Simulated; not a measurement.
# BSiNH (doublet): wB97M-V, B2PLYP, RPA-PBE over vertical spin and charge gaps and displaced geometries, cc-pVDZ

Aim: run BSiNH (doublet) with these functionals over vertical spin and charge gaps and displaced geometries, and hold them against the top wave-function level at the same points.

Computed with an electronic-structure code, Gaussian basis. Level: cc-pVDZ, all electrons in the functionals, frozen cores in the correlation of double hybrids and RPA.

To be run: wB97M-V, B2PLYP, RPA-PBE, at charge 0, doublet; charge 0, quartet; charge 1, singlet; charge 1, triplet; displaced geometry v1; displaced geometry v2.

19 further runs of the same task are left out: 6 that didn't finish, 13 set aside as unsound or not needed.

## 1. What is computed

The geometry is a PBE0/def2-TZVP stationary point (not a proven minimum).

4 atoms, charge 0, spin multiplicity 2.

Atoms are counted from 1 here; the program's logs count them from 0.

Bond lengths: B1–Si2 2.112 Å, Si2–N3 1.551 Å, N3–H4 0.998 Å. Angles: B1–Si2–N3 121.5°, Si2–N3–H4 175.3°.

No dispersion term is added; wB97M-V holds VV10 nonlocal correlation.

The geometry shown and the zero of energy belong to the point charge 0, doublet. The yardstick, UCCSD(T), and other wave-function levels (R restricted, U unrestricted, valence and pair active spaces) come from earlier runs.

## 2. wB97M-V, charge 0, doublet

Input file in.yaml:

```yaml
crystal:
  periodic: [false, false, false]
  atoms:
    - {symbol: B, position_ang: [0.000000, -0.556516, 1.882798]}
    - {symbol: Si, position_ang: [0.000000, 0.426125, 0.012979]}
    - {symbol: N, position_ang: [0.000000, -0.366966, -1.319729]}
    - {symbol: H, position_ang: [0.000000, -0.805058, -2.216804]}
basis:
  gaussian: {orbitals: cc-pVDZ}
magnetization: {spin_polarized: true, initial_magnetization: 1}
hamiltonian: {xc: {name: wB97M-V}}
output: {orbitals: {seedname: orbitals}}
```

Launch:

```sh
dft run in.yaml --threads 1 --pin off --events-out ev --progress --plain --max-ram 2393MiB
```

What it wrote, shortened:

```text
Functional definition: wB97M-V
  name "wB97M-V"
  cite "Mardirossian & Head-Gordon, J. Chem. Phys. 144, 214110 (2016) doi:10.1063/1.4952647"
  cite "Becke, J. Chem. Phys. 107, 8554 (1997) doi:10.1063/1.475007"
  cite "Vydrov & Van Voorhis, J. Chem. Phys. 133, 244103 (2010) doi:10.1063/1.3521275"
  # Of w^i u^j: cxij and so on, Table III.
[...]
  gx(w, u) = 1 - cx + cx01*u + cx10*w
  gss(w, u) = css00 + css04*u^4 + css10*w + css20*w^2 + css43*w^4*u^3
  gos(w, u) = cos00 + cos10*w + (cos20 + cos21*u)*w^2 + (cos60 + cos61*u)*w^6
[...]
      + integral(e_c_pw_mod_opposite_spin*gos(b97_w_opposite, b97_u_opposite)) + vv10(b, c)
498 factors; integrals over basis functions are off by at most 1.0e-3 eV
159 factors; integrals over basis functions are off by at most 1.0e-5 eV
[...]
mean field -10053.03590942 eV, -369.4422554787 hartree, gradient 6.9e-6 eV, S^2 0.771332; 4 other end points of the search recorded, 0 dependent functions left out
reference -10053.03594327 eV, -369.4422567227 hartree; 14, 13 occupied and 37, 38 virtual orbitals, 498 factors
Total energy: -10053.03594327 eV, -369.4422567227 hartree
```

Run time: 7.5 s. Hardware: 1 thread of Intel Xeon 6975P-C, shared host.

From the report: ⟨S²⟩ of the determinant 0.771 (pure doublet: 0.75).

## 3. wB97M-V, charge 0, quartet

Edit in.yaml of step 2 so:

```diff
@@ -9,4 +9,4 @@
   gaussian: {orbitals: cc-pVDZ}
-magnetization: {spin_polarized: true, initial_magnetization: 1}
+magnetization: {spin_polarized: true, initial_magnetization: 3}
 hamiltonian: {xc: {name: wB97M-V}}
-output: {orbitals: {seedname: orbitals}}
+output: {forces: true, orbitals: {seedname: orbitals}}
```

Launched as before.

What it wrote, shortened:

```text
Functional definition: wB97M-V
  name "wB97M-V"
  cite "Mardirossian & Head-Gordon, J. Chem. Phys. 144, 214110 (2016) doi:10.1063/1.4952647"
  cite "Becke, J. Chem. Phys. 107, 8554 (1997) doi:10.1063/1.475007"
  cite "Vydrov & Van Voorhis, J. Chem. Phys. 133, 244103 (2010) doi:10.1063/1.3521275"
  # Of w^i u^j: cxij and so on, Table III.
[...]
  gx(w, u) = 1 - cx + cx01*u + cx10*w
  gss(w, u) = css00 + css04*u^4 + css10*w + css20*w^2 + css43*w^4*u^3
  gos(w, u) = cos00 + cos10*w + (cos20 + cos21*u)*w^2 + (cos60 + cos61*u)*w^6
[...]
      + integral(e_c_pw_mod_opposite_spin*gos(b97_w_opposite, b97_u_opposite)) + vv10(b, c)
498 factors; integrals over basis functions are off by at most 1.0e-3 eV
159 factors; integrals over basis functions are off by at most 1.0e-5 eV
[...]
mean field -10051.61117901 eV, -369.3898976018 hartree, gradient 9.9e-6 eV, S^2 3.773858; 3 other end points of the search recorded, 0 dependent functions left out
[...]
reference -10051.61121210 eV, -369.3898988180 hartree; 15, 12 occupied and 36, 39 virtual orbitals, 498 factors
Total energy: -10051.61121210 eV, -369.3898988180 hartree
Atom 0 at     0.000000    -0.556516     1.882798 Å, force    -0.000000     1.331571    -1.993087 eV/Å
Atom 1 at     0.000000     0.426125     0.012979 Å, force     0.000000    -0.392083     3.707070 eV/Å
Atom 2 at     0.000000    -0.366966    -1.319729 Å, force     0.000000    -1.182947    -1.244618 eV/Å
Atom 3 at     0.000000    -0.805058    -2.216804 Å, force    -0.000000     0.243460    -0.469365 eV/Å
Dipole moment:     0.000000    -0.005757    -0.200499 e Å
```

Wall time 6 s (1 thread of Intel Xeon 6975P-C, shared host).

From the report: ⟨S²⟩ of the determinant 3.774 (pure quartet: 3.75).

From charge 0, doublet: +1.425 eV.

## 4. wB97M-V, charge 1, singlet

Edit in.yaml of step 3 so:

```diff
@@ -9,4 +9,5 @@
   gaussian: {orbitals: cc-pVDZ}
-magnetization: {spin_polarized: true, initial_magnetization: 3}
+total_charge: 1
+magnetization: {spin_polarized: true, initial_magnetization: 0}
 hamiltonian: {xc: {name: wB97M-V}}
-output: {forces: true, orbitals: {seedname: orbitals}}
+output: {orbitals: {seedname: orbitals}}
```

Same command.

What it wrote, shortened:

```text
Functional definition: wB97M-V
  name "wB97M-V"
  cite "Mardirossian & Head-Gordon, J. Chem. Phys. 144, 214110 (2016) doi:10.1063/1.4952647"
  cite "Becke, J. Chem. Phys. 107, 8554 (1997) doi:10.1063/1.475007"
  cite "Vydrov & Van Voorhis, J. Chem. Phys. 133, 244103 (2010) doi:10.1063/1.3521275"
  # Of w^i u^j: cxij and so on, Table III.
[...]
  gx(w, u) = 1 - cx + cx01*u + cx10*w
  gss(w, u) = css00 + css04*u^4 + css10*w + css20*w^2 + css43*w^4*u^3
  gos(w, u) = cos00 + cos10*w + (cos20 + cos21*u)*w^2 + (cos60 + cos61*u)*w^6
[...]
      + integral(e_c_pw_mod_opposite_spin*gos(b97_w_opposite, b97_u_opposite)) + vv10(b, c)
498 factors; integrals over basis functions are off by at most 1.0e-3 eV
159 factors; integrals over basis functions are off by at most 1.0e-5 eV
[...]
mean field -10045.44735336 eV, -369.1633811873 hartree, gradient 2.3e-5 eV, S^2 0.000000; 2 other end points of the search recorded, 0 dependent functions left out
reference -10045.44738893 eV, -369.1633824945 hartree; 13, 13 occupied and 38, 38 virtual orbitals, 498 factors
Total energy: -10045.44738893 eV, -369.1633824945 hartree
```

It took 3.7 s on 1 thread of Intel Xeon 6975P-C, shared host.

From the report: ⟨S²⟩ of the determinant 0.000 (pure singlet: 0.00).

From charge 0, doublet: +7.589 eV.

## 5. wB97M-V, charge 1, triplet

Edit in.yaml of step 4 so:

```diff
@@ -10,3 +10,3 @@
 total_charge: 1
-magnetization: {spin_polarized: true, initial_magnetization: 0}
+magnetization: {spin_polarized: true, initial_magnetization: 2}
 hamiltonian: {xc: {name: wB97M-V}}
```

The command is unchanged.

What it wrote, shortened:

```text
Functional definition: wB97M-V
  name "wB97M-V"
  cite "Mardirossian & Head-Gordon, J. Chem. Phys. 144, 214110 (2016) doi:10.1063/1.4952647"
  cite "Becke, J. Chem. Phys. 107, 8554 (1997) doi:10.1063/1.475007"
  cite "Vydrov & Van Voorhis, J. Chem. Phys. 133, 244103 (2010) doi:10.1063/1.3521275"
  # Of w^i u^j: cxij and so on, Table III.
[...]
  gx(w, u) = 1 - cx + cx01*u + cx10*w
  gss(w, u) = css00 + css04*u^4 + css10*w + css20*w^2 + css43*w^4*u^3
  gos(w, u) = cos00 + cos10*w + (cos20 + cos21*u)*w^2 + (cos60 + cos61*u)*w^6
[...]
      + integral(e_c_pw_mod_opposite_spin*gos(b97_w_opposite, b97_u_opposite)) + vv10(b, c)
498 factors; integrals over basis functions are off by at most 1.0e-3 eV
159 factors; integrals over basis functions are off by at most 1.0e-5 eV
[...]
mean field -10043.89188103 eV, -369.1062186334 hartree, gradient 5.9e-6 eV, S^2 2.084140; 5 other end points of the search recorded, 0 dependent functions left out
reference -10043.89191543 eV, -369.1062198975 hartree; 14, 12 occupied and 37, 39 virtual orbitals, 498 factors
Total energy: -10043.89191543 eV, -369.1062198975 hartree
```

It took 7.5 s on 1 thread of Intel Xeon 6975P-C, shared host.

From the report: ⟨S²⟩ of the determinant 2.084 (pure triplet: 2.00).

From charge 0, doublet: +9.144 eV.

## 6. wB97M-V, displaced geometry v1

Input file in.yaml:

```yaml
crystal:
  periodic: [false, false, false]
  atoms:
    - {symbol: B, position_ang: [-0.010771, -0.558955, 1.903025]}
    - {symbol: Si, position_ang: [-0.011604, 0.407544, 0.022053]}
    - {symbol: N, position_ang: [0.036360, -0.326237, -1.353268]}
    - {symbol: H, position_ang: [-0.066417, -0.827143, -2.220540]}
basis:
  gaussian: {orbitals: cc-pVDZ}
magnetization: {spin_polarized: true, initial_magnetization: 1}
hamiltonian: {xc: {name: wB97M-V}}
output: {orbitals: {seedname: orbitals}}
```

Same command.

What it wrote, shortened:

```text
Functional definition: wB97M-V
  name "wB97M-V"
  cite "Mardirossian & Head-Gordon, J. Chem. Phys. 144, 214110 (2016) doi:10.1063/1.4952647"
  cite "Becke, J. Chem. Phys. 107, 8554 (1997) doi:10.1063/1.475007"
  cite "Vydrov & Van Voorhis, J. Chem. Phys. 133, 244103 (2010) doi:10.1063/1.3521275"
  # Of w^i u^j: cxij and so on, Table III.
[...]
  gx(w, u) = 1 - cx + cx01*u + cx10*w
  gss(w, u) = css00 + css04*u^4 + css10*w + css20*w^2 + css43*w^4*u^3
  gos(w, u) = cos00 + cos10*w + (cos20 + cos21*u)*w^2 + (cos60 + cos61*u)*w^6
[...]
      + integral(e_c_pw_mod_opposite_spin*gos(b97_w_opposite, b97_u_opposite)) + vv10(b, c)
498 factors; integrals over basis functions are off by at most 9.7e-4 eV
159 factors; integrals over basis functions are off by at most 7.8e-6 eV
[...]
mean field -10053.03556478 eV, -369.4422428134 hartree, gradient 7.9e-6 eV, S^2 0.768722; 6 other end points of the search recorded, 0 dependent functions left out
reference -10053.03559877 eV, -369.4422440626 hartree; 14, 13 occupied and 37, 38 virtual orbitals, 498 factors
Total energy: -10053.03559877 eV, -369.4422440626 hartree
```

Wall time 10 s (1 thread of Intel Xeon 6975P-C, shared host).

From the report: ⟨S²⟩ of the determinant 0.769 (pure doublet: 0.75).

From charge 0, doublet: 0.000 eV.

## 7. wB97M-V, displaced geometry v2

Input file in.yaml:

```yaml
crystal:
  periodic: [false, false, false]
  atoms:
    - {symbol: B, position_ang: [0.108918, -0.553147, 1.875467]}
    - {symbol: Si, position_ang: [-0.055956, 0.437868, 0.017242]}
    - {symbol: N, position_ang: [0.020664, -0.387647, -1.323647]}
    - {symbol: H, position_ang: [0.103773, -0.881009, -2.202507]}
basis:
  gaussian: {orbitals: cc-pVDZ}
magnetization: {spin_polarized: true, initial_magnetization: 1}
hamiltonian: {xc: {name: wB97M-V}}
output: {forces: true, orbitals: {seedname: orbitals}}
```

Launched as before.

What it wrote, shortened:

```text
Functional definition: wB97M-V
  name "wB97M-V"
  cite "Mardirossian & Head-Gordon, J. Chem. Phys. 144, 214110 (2016) doi:10.1063/1.4952647"
  cite "Becke, J. Chem. Phys. 107, 8554 (1997) doi:10.1063/1.475007"
  cite "Vydrov & Van Voorhis, J. Chem. Phys. 133, 244103 (2010) doi:10.1063/1.3521275"
  # Of w^i u^j: cxij and so on, Table III.
[...]
  gx(w, u) = 1 - cx + cx01*u + cx10*w
  gss(w, u) = css00 + css04*u^4 + css10*w + css20*w^2 + css43*w^4*u^3
  gos(w, u) = cos00 + cos10*w + (cos20 + cos21*u)*w^2 + (cos60 + cos61*u)*w^6
[...]
      + integral(e_c_pw_mod_opposite_spin*gos(b97_w_opposite, b97_u_opposite)) + vv10(b, c)
498 factors; integrals over basis functions are off by at most 1.0e-3 eV
159 factors; integrals over basis functions are off by at most 7.8e-6 eV
[...]
mean field -10053.03557380 eV, -369.4422431447 hartree, gradient 3.8e-7 eV, S^2 0.774147; 6 other end points of the search recorded, 0 dependent functions left out
[...]
reference -10053.03560768 eV, -369.4422443898 hartree; 14, 13 occupied and 37, 38 virtual orbitals, 498 factors
Total energy: -10053.03560768 eV, -369.4422443898 hartree
Atom 0 at     0.108918    -0.553147     1.875467 Å, force     0.038980    -0.237335     0.472745 eV/Å
Atom 1 at    -0.055956     0.437868     0.017242 Å, force    -0.016896    -0.090631    -1.016496 eV/Å
Atom 2 at     0.020664    -0.387647    -1.323647 Å, force     0.015823     0.179909     0.354158 eV/Å
Atom 3 at     0.103773    -0.881009    -2.202507 Å, force    -0.037907     0.148057     0.189594 eV/Å
Dipole moment:    -0.011055     0.163914    -0.193804 e Å
```

Wall time 13 s (1 thread of Intel Xeon 6975P-C, shared host).

From the report: ⟨S²⟩ of the determinant 0.774 (pure doublet: 0.75).

From charge 0, doublet: 0.000 eV.

## 8. B2PLYP, charge 0, doublet

Input file in.yaml:

```yaml
crystal:
  periodic: [false, false, false]
  atoms:
    - {symbol: B, position_ang: [0.000000, -0.556516, 1.882798]}
    - {symbol: Si, position_ang: [0.000000, 0.426125, 0.012979]}
    - {symbol: N, position_ang: [0.000000, -0.366966, -1.319729]}
    - {symbol: H, position_ang: [0.000000, -0.805058, -2.216804]}
basis:
  gaussian: {orbitals: cc-pVDZ}
magnetization: {spin_polarized: true, initial_magnetization: 1}
hamiltonian: {xc: {name: B2PLYP}}
correlation: {electrons: outside_noble_gas}
```

Launched as before.

What it wrote, shortened:

```text
Functional definition: B2PLYP
  name "B2PLYP"
  cite "Grimme, J. Chem. Phys. 124, 034108 (2006) doi:10.1063/1.2148954"
  cite "Becke, Phys. Rev. A 38, 3098 (1988) doi:10.1103/PhysRevA.38.3098"
  cite "Lee, Yang & Parr, Phys. Rev. B 37, 785 (1988) doi:10.1103/PhysRevB.37.785"
[...]
498 factors; integrals over basis functions are off by at most 1.0e-3 eV
[...]
mean field -10045.80437558 eV, -369.1765015116 hartree, gradient 2.0e-6 eV, S^2 1.014665; 7 other end points of the search recorded, 0 dependent functions left out
7 core orbitals not correlated: weight in the atoms' cores, before any rotation towards them, 1.000 or more for the frozen orbitals, at most 0.000 for the correlated occupied ones
reference -10045.80450773 eV, -369.1765063682 hartree; 7, 6 occupied and 37, 38 virtual orbitals, 498 factors
second order -10.93322685 eV of doubles, -0.00000000 eV of singles
Total energy: -10048.75647898 eV, -369.2849893107 hartree
```

It took 5 s on 1 thread of Intel Xeon 6975P-C, shared host.

From the report: ⟨S²⟩ of the determinant 1.015 (pure doublet: 0.75).

## 9. B2PLYP, charge 0, quartet

Edit in.yaml of step 8 so:

```diff
@@ -9,3 +9,3 @@
   gaussian: {orbitals: cc-pVDZ}
-magnetization: {spin_polarized: true, initial_magnetization: 1}
+magnetization: {spin_polarized: true, initial_magnetization: 3}
 hamiltonian: {xc: {name: B2PLYP}}
```

The command is unchanged.

What it wrote, shortened:

```text
Functional definition: B2PLYP
  name "B2PLYP"
  cite "Grimme, J. Chem. Phys. 124, 034108 (2006) doi:10.1063/1.2148954"
  cite "Becke, Phys. Rev. A 38, 3098 (1988) doi:10.1103/PhysRevA.38.3098"
  cite "Lee, Yang & Parr, Phys. Rev. B 37, 785 (1988) doi:10.1103/PhysRevB.37.785"
[...]
498 factors; integrals over basis functions are off by at most 1.0e-3 eV
[...]
mean field -10044.80808571 eV, -369.1398885345 hartree, gradient 5.3e-6 eV, S^2 3.794201; 6 other end points of the search recorded, 0 dependent functions left out
7 core orbitals not correlated: weight in the atoms' cores, before any rotation towards them, 1.000 or more for the frozen orbitals, at most 0.000 for the correlated occupied ones
reference -10044.80821314 eV, -369.1398932173 hartree; 8, 5 occupied and 36, 39 virtual orbitals, 498 factors
second order -9.69269813 eV of doubles, -0.00000000 eV of singles
Total energy: -10047.42524163 eV, -369.2360672406 hartree
```

Run time: 2.5 s. Hardware: 1 thread of Intel Xeon 6975P-C, shared host.

From the report: ⟨S²⟩ of the determinant 3.794 (pure quartet: 3.75).

From charge 0, doublet: +1.331 eV.

## 10. B2PLYP, charge 1, singlet

Edit in.yaml of step 9 so:

```diff
@@ -9,3 +9,4 @@
   gaussian: {orbitals: cc-pVDZ}
-magnetization: {spin_polarized: true, initial_magnetization: 3}
+total_charge: 1
+magnetization: {spin_polarized: true, initial_magnetization: 0}
 hamiltonian: {xc: {name: B2PLYP}}
```

Launched as before.

What it wrote, shortened:

```text
Functional definition: B2PLYP
  name "B2PLYP"
  cite "Grimme, J. Chem. Phys. 124, 034108 (2006) doi:10.1063/1.2148954"
  cite "Becke, Phys. Rev. A 38, 3098 (1988) doi:10.1103/PhysRevA.38.3098"
  cite "Lee, Yang & Parr, Phys. Rev. B 37, 785 (1988) doi:10.1103/PhysRevB.37.785"
[...]
498 factors; integrals over basis functions are off by at most 1.0e-3 eV
[...]
mean field -10038.22880975 eV, -368.8981046024 hartree, gradient 1.6e-6 eV, S^2 0.509142; 9 other end points of the search recorded, 0 dependent functions left out
7 core orbitals not correlated: weight in the atoms' cores, before any rotation towards them, 1.000 or more for the frozen orbitals, at most 0.000 for the correlated occupied ones
reference -10038.22893447 eV, -368.8981091860 hartree; 6, 6 occupied and 38, 38 virtual orbitals, 498 factors
second order -10.25425110 eV of doubles, -0.00000000 eV of singles
Total energy: -10040.99758227 eV, -368.9998551159 hartree
```

Wall time 5.5 s (1 thread of Intel Xeon 6975P-C, shared host).

From the report: ⟨S²⟩ of the determinant 0.509 (pure singlet: 0.00). The determinant is far from a pure spin state, so its energy mixes those of several spin states (harmless only where they are near-degenerate, as at dissociation).

From charge 0, doublet: +7.759 eV.

## 11. B2PLYP, charge 1, triplet

Edit in.yaml of step 10 so:

```diff
@@ -10,3 +10,3 @@
 total_charge: 1
-magnetization: {spin_polarized: true, initial_magnetization: 0}
+magnetization: {spin_polarized: true, initial_magnetization: 2}
 hamiltonian: {xc: {name: B2PLYP}}
```

Launched as before.

What it wrote, shortened:

```text
Functional definition: B2PLYP
  name "B2PLYP"
  cite "Grimme, J. Chem. Phys. 124, 034108 (2006) doi:10.1063/1.2148954"
  cite "Becke, Phys. Rev. A 38, 3098 (1988) doi:10.1103/PhysRevA.38.3098"
  cite "Lee, Yang & Parr, Phys. Rev. B 37, 785 (1988) doi:10.1103/PhysRevB.37.785"
[...]
498 factors; integrals over basis functions are off by at most 1.0e-3 eV
[...]
mean field -10037.30315275 eV, -368.8640873349 hartree, gradient 1.7e-6 eV, S^2 2.363034; 11 other end points of the search recorded, 0 dependent functions left out
7 core orbitals not correlated: weight in the atoms' cores, before any rotation towards them, 1.000 or more for the frozen orbitals, at most 0.000 for the correlated occupied ones
reference -10037.30327676 eV, -368.8640918925 hartree; 7, 5 occupied and 37, 39 virtual orbitals, 498 factors
second order -8.63959966 eV of doubles, -0.00000000 eV of singles
Total energy: -10039.63596867 eV, -368.9498167390 hartree
```

It took 8 s on 1 thread of Intel Xeon 6975P-C, shared host.

From the report: ⟨S²⟩ of the determinant 2.363 (pure triplet: 2.00).

From charge 0, doublet: +9.121 eV.

## 12. B2PLYP, displaced geometry v1

Input file in.yaml:

```yaml
crystal:
  periodic: [false, false, false]
  atoms:
    - {symbol: B, position_ang: [-0.010771, -0.558955, 1.903025]}
    - {symbol: Si, position_ang: [-0.011604, 0.407544, 0.022053]}
    - {symbol: N, position_ang: [0.036360, -0.326237, -1.353268]}
    - {symbol: H, position_ang: [-0.066417, -0.827143, -2.220540]}
basis:
  gaussian: {orbitals: cc-pVDZ}
magnetization: {spin_polarized: true, initial_magnetization: 1}
hamiltonian: {xc: {name: B2PLYP}}
correlation: {electrons: outside_noble_gas}
```

Launched as before.

What it wrote, shortened:

```text
Functional definition: B2PLYP
  name "B2PLYP"
  cite "Grimme, J. Chem. Phys. 124, 034108 (2006) doi:10.1063/1.2148954"
  cite "Becke, Phys. Rev. A 38, 3098 (1988) doi:10.1103/PhysRevA.38.3098"
  cite "Lee, Yang & Parr, Phys. Rev. B 37, 785 (1988) doi:10.1103/PhysRevB.37.785"
[...]
498 factors; integrals over basis functions are off by at most 9.7e-4 eV
[...]
mean field -10045.79109144 eV, -369.1760133285 hartree, gradient 1.9e-6 eV, S^2 0.985153; 6 other end points of the search recorded, 0 dependent functions left out
7 core orbitals not correlated: weight in the atoms' cores, before any rotation towards them, 1.000 or more for the frozen orbitals, at most 0.000 for the correlated occupied ones
reference -10045.79122368 eV, -369.1760181884 hartree; 7, 6 occupied and 37, 38 virtual orbitals, 498 factors
second order -11.04518163 eV of doubles, -0.00000000 eV of singles
Total energy: -10048.77342272 eV, -369.2856119817 hartree
```

Wall time 5.5 s (1 thread of Intel Xeon 6975P-C, shared host).

From the report: ⟨S²⟩ of the determinant 0.985 (pure doublet: 0.75).

From charge 0, doublet: -0.017 eV.

## 13. B2PLYP, displaced geometry v2

Input file in.yaml:

```yaml
crystal:
  periodic: [false, false, false]
  atoms:
    - {symbol: B, position_ang: [0.108918, -0.553147, 1.875467]}
    - {symbol: Si, position_ang: [-0.055956, 0.437868, 0.017242]}
    - {symbol: N, position_ang: [0.020664, -0.387647, -1.323647]}
    - {symbol: H, position_ang: [0.103773, -0.881009, -2.202507]}
basis:
  gaussian: {orbitals: cc-pVDZ}
magnetization: {spin_polarized: true, initial_magnetization: 1}
hamiltonian: {xc: {name: B2PLYP}}
correlation: {electrons: outside_noble_gas}
```

Same command.

What it wrote, shortened:

```text
Functional definition: B2PLYP
  name "B2PLYP"
  cite "Grimme, J. Chem. Phys. 124, 034108 (2006) doi:10.1063/1.2148954"
  cite "Becke, Phys. Rev. A 38, 3098 (1988) doi:10.1103/PhysRevA.38.3098"
  cite "Lee, Yang & Parr, Phys. Rev. B 37, 785 (1988) doi:10.1103/PhysRevB.37.785"
[...]
498 factors; integrals over basis functions are off by at most 1.0e-3 eV
[...]
mean field -10045.79514014 eV, -369.1761621157 hartree, gradient 8.5e-6 eV, S^2 1.050709; 8 other end points of the search recorded, 0 dependent functions left out
7 core orbitals not correlated: weight in the atoms' cores, before any rotation towards them, 1.000 or more for the frozen orbitals, at most 0.000 for the correlated occupied ones
reference -10045.79527281 eV, -369.1761669910 hartree; 7, 6 occupied and 37, 38 virtual orbitals, 498 factors
second order -10.98837722 eV of doubles, -0.00000000 eV of singles
Total energy: -10048.76213466 eV, -369.2851971530 hartree
```

Run time: 7.5 s. Hardware: 1 thread of Intel Xeon 6975P-C, shared host.

From the report: ⟨S²⟩ of the determinant 1.051 (pure doublet: 0.75).

From charge 0, doublet: -0.006 eV.

(Part 1 of 2 ends here.)
